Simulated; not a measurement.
Spectroscopic constants of NaF, closed-shell singlet (the spin of the measured ground state).

Constants: fifth-degree fit in 1/R to seven points, most abundant isotopes. In def2 and cc sets the state is the lowest found near the PBE0 minimum, followed along R. The singlet is held restricted.

Correlated levels freeze the inner cores; with def2 sets outer-core shells near the valence are correlated too.

The values were computed with an electronic-structure code. Each number belongs to the level named beside it.

Quantity: ω_e, from seven points a level.

Costs are ratios of core time to PBE/def2-TZVPP (roughly 5 s), for whole runs (searches for the state included, and forces where a run took them) on one shared machine, so rough; each error counts from the measured 535.66 cm⁻¹ [Irikura, J. Phys. Chem. Ref. Data 36, 389 (2007)].

```csv
level,basis functions,cost,error (cm⁻¹)
SVWN5/def2-TZVPP,63,×0.9,15
PBE/def2-TZVPP,63,×1,-16
B3LYP/def2-TZVPP,63,×1,1
PBE0/def2-TZVPP,63,×1,4
BHLYP/def2-TZVPP,63,×1,22
CAM-B3LYP/def2-TZVPP,63,×2,15
B2PLYP/def2-TZVPP,63,×2,6
CCSD(T)/def2-TZVPP,63,×3,10
B97M-V/def2-TZVPP,63,×3,5
wB97X-V/def2-TZVPP,63,×4,3
wB97M-V/def2-TZVPP,63,×4,4
CCSD(T)/def2-QZVPP,115,×10,9
```

What the step from CCSD(T)/def2-TZVPP to CCSD(T)/def2-QZVPP costs and buys: 63 to 115 functions, cost ×5 (rough); the error goes from 10 to 9 cm⁻¹.
